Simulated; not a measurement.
For zinc-blende CdS (metastable phase), PBEsol (PAW) gives:

- equilibrium lattice constant a: 5.824 Å
- bulk modulus: 61.4 GPa
- cohesive energy: 2.92 eV/atom
- band gap at the measured cell: 1.02 eV

Problem. What does Hartree–Fock (plane waves, PAW) give for the same quantities?

Solution. 
- lattice constant a: 6.038 Å (goes up by 3.7 %)
- bulk modulus: 56.2 GPa (falls by 8.5 %)
- cohesive energy: 1.81 eV/atom (shrinks by 1.11 eV/atom)
- band gap at the measured cell: 8.51 eV (goes up by 7.49 eV)

For comparison: lattice constant a 5.832 Å (measured, room temperature, not corrected to a static lattice, our sources range from 5.818 to 5.832; as tabulated in arXiv:1206.3780); cohesive energy 2.87 eV/atom (measured, zero-point energy (9/8 kB θD) added and atomic spin-orbit splittings removed, spin-orbit-averaged atoms; as tabulated in Albrecht et al. (1997), arXiv:cond-mat/9706128); band gap 2.48 eV (measured, 4 K, zero-point motion not removed, our sources range from 2.48 to 2.55; as tabulated in arXiv:1206.3780).

Changes are worked out from the printed values.

Unless a cell is named, each level is at its own relaxed cell (PBEsol 24.70, Hartree–Fock 27.52 Å³/atom).

Levels without +SOC have no spin–orbit coupling; where heavier elements are present it shifts gaps, mostly down, and can invert bands. Density-functional gaps are differences of (generalised) Kohn–Sham levels.

Caveats: the Hartree–Fock cell is over a tenth larger in volume than the published one, which is the level's own overestimate. The program's density-functional and Hartree–Fock values are scalar-relativistic unless marked +SOC, with PAW data made under PBE.
